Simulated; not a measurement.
# CH₄Si (singlet): correlated methods under varied settings at scale of all distances = 2.032

Aim: run CH₄Si (singlet) at one geometry under a spread of methods and options, and see what each costs and gives.

The runs use an electronic-structure code, Gaussian basis; the settings change from run to run.

21 further runs of the same task are left out: 1 for a mislabelled method, 18 that didn't finish, 2 set aside as unsound or not needed.

## Step 1: The geometry

The geometry derives from a PBE0/def2-TZVP stationary point (not a proven minimum). All distances are scaled together.

6 atoms, charge 0, spin multiplicity 1.

Atoms are counted from 1 here; the program's logs count them from 0.

No contacts short enough for the rule that draws bonds.

As a file:

```xyz
6
CH4Si
Si    0.0000    0.0000    1.0767
C     0.0000    0.0000   -2.3752
H     0.0000    2.5287    2.6977
H     0.0000   -2.5287    2.6977
H     0.0000    1.8643   -3.5475
H     0.0000   -1.8643   -3.5475
```

## Step 2: HF/cc-pVDZ

in.yaml

```yaml
crystal:
  periodic: [false, false, false]
  atoms:
    - {symbol: Si, position_ang: [0.000000, 0.000000, 1.076735]}
    - {symbol: C, position_ang: [0.000000, 0.000000, -2.375186]}
    - {symbol: H, position_ang: [0.000000, 2.528735, 2.697740]}
    - {symbol: H, position_ang: [0.000000, -2.528735, 2.697740]}
    - {symbol: H, position_ang: [0.000000, 1.864299, -3.547484]}
    - {symbol: H, position_ang: [0.000000, -1.864299, -3.547484]}
basis:
  gaussian: {orbitals: cc-pVDZ}
magnetization: {spin_polarized: true, initial_magnetization: 0}
hamiltonian: {xc: hf}
accuracy: high
output: {orbitals: {seedname: orbitals}}
```

Run with:

```sh
$ dft run in.yaml --threads 1 --pin off --events-out ev --progress --plain --max-ram 2393MiB
```

What it wrote (excerpt; [...] marks lines left out):

```text
Functional definition: HF
  name "HF"
  cite "Fock, Z. Phys. 61, 126 (1930) doi:10.1007/BF01340294"
  parent pbe
[...]
1014 factors; integrals over basis functions are off by at most 3.7e-9 eV
[...]
mean field -8940.13310903 eV, -328.5438319171 hartree, gradient 2.4e-8 eV, S^2 3.671241; 27 other end points of the search recorded, 0 dependent functions left out
reference -8940.13310903 eV, -328.5438319171 hartree; 12, 12 occupied and 40, 40 virtual orbitals, 1014 factors
Total energy: -8940.13310903 eV, -328.5438319171 hartree
```

Run time: 15 s. Hardware: 1 thread of Arm Neoverse V1, shared host.

From the report: ⟨S²⟩ of the determinant 3.671 (pure singlet: 0.00). The determinant is far from a pure spin state, so its energy mixes those of several spin states (harmless only where they are near-degenerate, as at dissociation).

## Step 3: BCCD on RHF/cc-pVDZ

Edit in.yaml of step 2 so:

```diff
@@ -11,5 +11,4 @@
   gaussian: {orbitals: cc-pVDZ}
-magnetization: {spin_polarized: true, initial_magnetization: 0}
-hamiltonian: {xc: hf}
-accuracy: high
-output: {orbitals: {seedname: orbitals}}
+magnetization: {spin_polarized: false}
+correlation: {method: bccd, electrons: outside_noble_gas}
+output: {forces: true}
```

Launched as before.

What it wrote (excerpt; [...] marks lines left out):

```text
Functional definition: HF
  name "HF"
  cite "Fock, Z. Phys. 61, 126 (1930) doi:10.1007/BF01340294"
  parent pbe
[...]
490 factors; integrals over basis functions are off by at most 1.1e-3 eV
[...]
mean field -8932.66208848 eV, -328.2692769757 hartree, gradient 4.7e-6 eV, S^2 0.000000; 3 other end points of the search recorded, 0 dependent functions left out; unrestricted orbitals would lower it
[...]
determinant -8932.66208848 eV, -328.2692769757 hartree, with singles and doubles -8944.41481362 eV, -328.7011816584 hartree
determinant -8929.55910452 eV, -328.1552444185 hartree, with singles and doubles -8940.46342716 eV, -328.5559708844 hartree
determinant -8927.30443700 eV, -328.0723869156 hartree, with singles and doubles -8941.58807107 eV, -328.5973007856 hartree
[...]
unrestricted determinant -8940.13300617 eV, -328.5438281368 hartree, S^2 3.6712
[...]
second order -8.01743675 eV of doubles, -0.00000000 eV of singles
cycle   1  -11.74872229 eV  change    4.0e-3 eV  update   1.4e-1
[...]
cycle  26  -11.82439873 eV  change   -5.9e-7 eV  update   8.4e-7
WARN: the results are in doubt because among natural orbitals full CI differs from the method by +0.129 eV
[...]
Total energy: -8944.48648721 eV, -328.7038156143 hartree
Atom 0 at     0.000000     0.000000     1.076735 Å, force    -0.000000    -0.000000     0.953723 eV/Å
Atom 1 at     0.000000     0.000000    -2.375186 Å, force    -0.000000    -0.000000    -1.505127 eV/Å
Atom 2 at     0.000000     2.528735     2.697740 Å, force     0.000000    -0.746573    -0.417820 eV/Å
Atom 3 at     0.000000    -2.528735     2.697740 Å, force    -0.000000     0.746573    -0.417820 eV/Å
Atom 4 at     0.000000     1.864299    -3.547484 Å, force     0.000000    -1.377900     0.693522 eV/Å
Atom 5 at     0.000000    -1.864299    -3.547484 Å, force    -0.000000     1.377900     0.693522 eV/Å
Dipole moment:    -0.000000     0.000000    -0.188898 e Å
In doubt: among natural orbitals full CI differs from the method by +0.129 eV
```

Wall time 13 s (1 thread of Arm Neoverse V1, shared host).

From the report: correlation -11.8244 eV; largest double amplitude 0.27. Mind the lines of doubt at the end of the log.

## Step 4: BCCD(T) on RHF/cc-pVDZ

Edit in.yaml of step 3 so:

```diff
@@ -12,3 +12,2 @@
 magnetization: {spin_polarized: false}
-correlation: {method: bccd, electrons: outside_noble_gas}
-output: {forces: true}
+correlation: {method: bccd_t, electrons: all}
```

Launched as before.

What it wrote (excerpt; [...] marks lines left out):

```text
Functional definition: HF
  name "HF"
  cite "Fock, Z. Phys. 61, 126 (1930) doi:10.1007/BF01340294"
  parent pbe
[...]
490 factors; integrals over basis functions are off by at most 1.1e-3 eV
[...]
mean field -8932.66208848 eV, -328.2692769757 hartree, gradient 4.7e-6 eV, S^2 0.000000; 3 other end points of the search recorded, 0 dependent functions left out; unrestricted orbitals would lower it
[...]
determinant -8932.66208848 eV, -328.2692769757 hartree, with singles and doubles -8944.58140051 eV, -328.7073036139 hartree
determinant -8929.55910452 eV, -328.1552444185 hartree, with singles and doubles -8940.63903303 eV, -328.5624242812 hartree
determinant -8927.30443700 eV, -328.0723869156 hartree, with singles and doubles -8941.77486420 eV, -328.6041653067 hartree
[...]
unrestricted determinant -8940.13300617 eV, -328.5438281368 hartree, S^2 3.6712
reference -8932.66208848 eV, -328.2692769757 hartree; 12, 12 occupied and 40, 40 virtual orbitals, 490 factors
second order -8.21553373 eV of doubles, -0.00000000 eV of singles
cycle   1  -11.91169193 eV  change    7.6e-3 eV  update   1.4e-1
[...]
cycle  21  -11.99016593 eV  change    1.1e-5 eV  update   9.8e-6
perturbative correction -1.04347965 eV, -0.0383471697 hartree
WARN: the results are in doubt because among natural orbitals full CI differs from the method by +0.192 eV
Total energy: -8945.69573406 eV, -328.7482546164 hartree
In doubt: among natural orbitals full CI differs from the method by +0.192 eV
```

Wall time 13 s (1 thread of Arm Neoverse V1, shared host).

From the report: correlation -13.0336 eV; largest double amplitude 0.27. Mind the lines of doubt at the end of the log.

## Step 5: MRCISD+Q(2,4)/STO-3G

Edit in.yaml of step 4 so:

```diff
@@ -10,4 +10,3 @@
 basis:
-  gaussian: {orbitals: cc-pVDZ}
-magnetization: {spin_polarized: false}
-correlation: {method: bccd_t, electrons: all}
+  gaussian: {orbitals: STO-3G}
+correlation: {method: fic_mrcisd_q, electrons: outside_noble_gas, active_space: {window: {electrons: 2, orbitals: 4}}}
```

Same command.

What it wrote (excerpt; [...] marks lines left out):

```text
Functional definition: HF
  name "HF"
  cite "Fock, Z. Phys. 61, 126 (1930) doi:10.1007/BF01340294"
  parent pbe
[...]
200 factors; integrals over basis functions are off by at most 2.2e-5 eV
[...]
mean field -8816.98229506 eV, -324.0181229783 hartree, gradient 1.8e-6 eV, S^2 0.000000; 7 other end points of the search recorded, 0 dependent functions left out; unrestricted orbitals would lower it
reference -8816.98229506 eV, -324.0181229783 hartree; 12, 12 occupied and 6, 6 virtual orbitals, 200 factors
state -8822.22010200 eV, -324.2106088331 hartree
contracted CI cycle   1: correlation 0.00000000 eV, 0.0000000000 hartree, residual 1.13e1 eV
contracted CI cycle   2: correlation -5.81036250 eV, -0.2135268834 hartree, residual 4.14e0 eV
contracted CI cycle   3: correlation -6.64433617 eV, -0.2441748505 hartree, residual 1.35e0 eV
contracted CI cycle   4: correlation -6.72737761 eV, -0.2472265672 hartree, residual 7.39e-1 eV
[...]
contracted CI cycle  14: correlation -8.29222869 eV, -0.3047337836 hartree, residual 4.11e-3 eV
contracted CI cycle  15: correlation -8.29222959 eV, -0.3047338166 hartree, residual 1.98e-3 eV
contracted CI cycle  16: correlation -8.29222979 eV, -0.3047338240 hartree, residual 1.09e-3 eV
contracted CI cycle  17: correlation -8.29222983 eV, -0.3047338257 hartree, residual 4.39e-4 eV
contracted CI cycle  18: correlation -8.29222984 eV, -0.3047338260 hartree, residual 1.57e-4 eV
contracted CI cycle  19: correlation -8.29222984 eV, -0.3047338260 hartree, residual 6.28e-5 eV
state -8820.64832187 eV, -324.1528469786 hartree; corrected -8834.34951063 eV, -324.6563563784 hartree
state -8820.64832187 eV, -324.1528469786 hartree; corrected -8834.34951063 eV, -324.6563563784 hartree
WARN: 1 active orbitals are nearly empty or full. The corrections depend on them more than the energy does, and are more stable in an active space without them
WARN: the results are in doubt because another end's mean lies 1.572 eV lower, and its corrected mean 1.771 eV higher
Total energy: -8834.34951063 eV, -324.6563563784 hartree
In doubt: another end's mean lies 1.572 eV lower, and its corrected mean 1.771 eV higher
```

Wall time 3 s (1 thread of Arm Neoverse V1, shared host).

From the report: 10 determinants; active occupations 1.49, 0.51, 0.00, 0.00. The program marks this result as in doubt; its last lines say why.

## Step 6: CISD/cc-pVDZ

Edit in.yaml of step 5 so:

```diff
@@ -10,3 +10,4 @@
 basis:
-  gaussian: {orbitals: STO-3G}
-correlation: {method: fic_mrcisd_q, electrons: outside_noble_gas, active_space: {window: {electrons: 2, orbitals: 4}}}
+  gaussian: {orbitals: cc-pVDZ}
+correlation: {active_space: {ras: {orbitals: [6, 0, 40], electrons: 12, max_holes: 2, max_particles: 2}, fixed_orbitals: true}}
+scf: {lower_state_search: light}
```

Launched as before.

What it wrote:

```text
Functional definition: HF
  name "HF"
  cite "Fock, Z. Phys. 61, 126 (1930) doi:10.1007/BF01340294"
  parent pbe
  exchange = exact_x
  correlation = 0
490 factors; integrals over basis functions are off by at most 1.1e-3 eV
mean field evaluation 1: about -8925.2106 eV, gradient 3.1e1 eV
mean field evaluation 2: about -8925.2121 eV, gradient 3.1e1 eV
mean field evaluation 4: about -8932.5392 eV, gradient 4.5e0 eV
mean field evaluation 8: about -8932.6597 eV, gradient 2.4e-1 eV
mean field evaluation 16: about -8929.2795 eV, gradient 2.3e1 eV
mean field evaluation 32: about -8926.5729 eV, gradient 9.0e0 eV
mean field evaluation 64: about -8926.2963 eV, gradient 5.4e0 eV
mean field -8932.66208848 eV, -328.2692769757 hartree, gradient 4.7e-6 eV, S^2 0.000000; 2 other end points of the search recorded, 0 dependent functions left out
reference -8932.66208848 eV, -328.2692769757 hartree; 12, 12 occupied and 40, 40 virtual orbitals, 490 factors
state -8941.14071712 eV, -328.5808608313 hartree
Total energy: -8941.14071712 eV, -328.5808608313 hartree
```

It took 1.7 s on 1 thread of Arm Neoverse V1, shared host.

From the report: 23,609 determinants.

## Step 7: CCSD on UHF/cc-pVDZ

Edit in.yaml of step 6 so:

```diff
@@ -10,4 +10,5 @@
 basis:
-  gaussian: {orbitals: cc-pVDZ}
-correlation: {active_space: {ras: {orbitals: [6, 0, 40], electrons: 12, max_holes: 2, max_particles: 2}, fixed_orbitals: true}}
-scf: {lower_state_search: light}
+  gaussian: {orbitals: cc-pVDZ, fitting: {mean_field: def2-universal-jkfit}}
+magnetization: {spin_polarized: true, initial_magnetization: 0}
+correlation: {method: ccsd, electrons: all}
+scf: {omitted_lower_state_checks: [cluster_reference]}
```

Same command.

What it wrote (excerpt; [...] marks lines left out):

```text
Functional definition: HF
  name "HF"
  cite "Fock, Z. Phys. 61, 126 (1930) doi:10.1007/BF01340294"
  parent pbe
[...]
275 factors; integrals over basis functions are off by at most 6.3e-1 eV
[...]
mean field -8940.13244926 eV, -328.5438076710 hartree, gradient 2.2e-6 eV, S^2 3.671091; 46 other end points of the search recorded, 0 dependent functions left out
reference -8940.13244926 eV, -328.5438076710 hartree; 12, 12 occupied and 40, 40 virtual orbitals, 275 factors
second order -3.12756716 eV of doubles, -0.00000000 eV of singles
cycle   1  -3.89183691 eV  change   -7.6e-1 eV  update   8.6e-2
[...]
cycle  25  -4.63110638 eV  change    2.6e-5 eV  update   1.3e-5
WARN: the results are in doubt because among natural orbitals full CI differs from the method by -0.098 eV
Total energy: -8944.76355565 eV, -328.7139976915 hartree
In doubt: among natural orbitals full CI differs from the method by -0.098 eV
Checks for a lower state left out: cluster_reference
```

Run time: 12 s. Hardware: 1 thread of Arm Neoverse V1, shared host.

From the report: ⟨S²⟩ of the determinant 3.671 (pure singlet: 0.00); correlation -4.6311 eV; T1 0.038; largest double amplitude 0.15. The determinant is far from a pure spin state, so its energy mixes those of several spin states (harmless only where they are near-degenerate, as at dissociation). The program marks this result as in doubt; its last lines say why.

## Step 8: HF/def2-mTZVP

Edit in.yaml of step 7 so:

```diff
@@ -10,5 +10,5 @@
 basis:
-  gaussian: {orbitals: cc-pVDZ, fitting: {mean_field: def2-universal-jkfit}}
+  gaussian: {orbitals: def2-mTZVP}
 magnetization: {spin_polarized: true, initial_magnetization: 0}
-correlation: {method: ccsd, electrons: all}
-scf: {omitted_lower_state_checks: [cluster_reference]}
+hamiltonian: {xc: hf}
+output: {orbitals: {seedname: orbitals}}
```

Launched as before.

What it wrote (excerpt; [...] marks lines left out):

```text
Functional definition: HF
  name "HF"
  cite "Fock, Z. Phys. 61, 126 (1930) doi:10.1007/BF01340294"
  parent pbe
[...]
502 factors; integrals over basis functions are off by at most 4.0e-4 eV
[...]
mean field -8940.24715517 eV, -328.5480230354 hartree, gradient 2.7e-6 eV, S^2 3.667998; 25 other end points of the search recorded, 0 dependent functions left out
reference -8940.24715517 eV, -328.5480230354 hartree; 12, 12 occupied and 41, 41 virtual orbitals, 502 factors
Total energy: -8940.24715517 eV, -328.5480230354 hartree
```

Wall time 8 s (1 thread of Arm Neoverse V1, shared host).

From the report: ⟨S²⟩ of the determinant 3.668 (pure singlet: 0.00). The determinant is far from a pure spin state, so its energy mixes those of several spin states (harmless only where they are near-degenerate, as at dissociation).

## Step 9: BCCD on RHF/cc-pVDZ

Edit in.yaml of step 8 so:

```diff
@@ -10,5 +10,4 @@
 basis:
-  gaussian: {orbitals: def2-mTZVP}
-magnetization: {spin_polarized: true, initial_magnetization: 0}
-hamiltonian: {xc: hf}
-output: {orbitals: {seedname: orbitals}}
+  gaussian: {orbitals: cc-pVDZ}
+magnetization: {spin_polarized: false}
+correlation: {method: bccd, electrons: all}
```

Launched as before.

What it wrote (excerpt; [...] marks lines left out):

```text
Functional definition: HF
  name "HF"
  cite "Fock, Z. Phys. 61, 126 (1930) doi:10.1007/BF01340294"
  parent pbe
[...]
490 factors; integrals over basis functions are off by at most 1.1e-3 eV
[...]
mean field -8932.66208848 eV, -328.2692769757 hartree, gradient 4.7e-6 eV, S^2 0.000000; 3 other end points of the search recorded, 0 dependent functions left out; unrestricted orbitals would lower it
[...]
determinant -8932.66208848 eV, -328.2692769757 hartree, with singles and doubles -8944.58140051 eV, -328.7073036139 hartree
determinant -8929.55910452 eV, -328.1552444185 hartree, with singles and doubles -8940.63903303 eV, -328.5624242812 hartree
determinant -8927.30443700 eV, -328.0723869156 hartree, with singles and doubles -8941.77486420 eV, -328.6041653067 hartree
[...]
unrestricted determinant -8940.13300617 eV, -328.5438281368 hartree, S^2 3.6712
reference -8932.66208848 eV, -328.2692769757 hartree; 12, 12 occupied and 40, 40 virtual orbitals, 490 factors
second order -8.21553373 eV of doubles, -0.00000000 eV of singles
cycle   1  -11.91169193 eV  change    7.6e-3 eV  update   1.4e-1
[...]
cycle  21  -11.99016593 eV  change    1.1e-5 eV  update   9.8e-6
WARN: the results are in doubt because among natural orbitals full CI differs from the method by +0.128 eV
Total energy: -8944.65225441 eV, -328.7099074466 hartree
In doubt: among natural orbitals full CI differs from the method by +0.128 eV
```

Wall time 12 s (1 thread of Arm Neoverse V1, shared host).

From the report: correlation -11.9902 eV; largest double amplitude 0.27. The program marks this result as in doubt; its last lines say why.

## Step 10: The runs in one table

 † marks a result that the program doubts.

```csv
level,correlated,functions,energy (eV),time
HF/cc-pVDZ,,52,-8940.1331,15 s
BCCD on RHF/cc-pVDZ †,outside noble gas,52,-8944.4865,13 s
BCCD(T) on RHF/cc-pVDZ †,all,52,-8945.6957,13 s
"MRCISD+Q(2,4)/STO-3G †",outside noble gas,18,-8834.3495,3 s
CISD/cc-pVDZ,outside noble gas,52,-8941.1407,1.7 s
CCSD on UHF/cc-pVDZ †,all,52,-8944.7636,12 s
HF/def2-mTZVP,,53,-8940.2472,8 s
BCCD on RHF/cc-pVDZ †,all,52,-8944.6523,12 s
```

## Step 11: Outcome

```
quantity                value
    runs                    8
quickest  CISD/cc-pVDZ, 1.7 s
 slowest     HF/cc-pVDZ, 15 s
```

**Reading.** Total energies in different bases, with other cores or another treatment of relativity can't be set against each other. HF/cc-pVDZ took 9 times as long as CISD/cc-pVDZ; the jobs differ in more than the method.
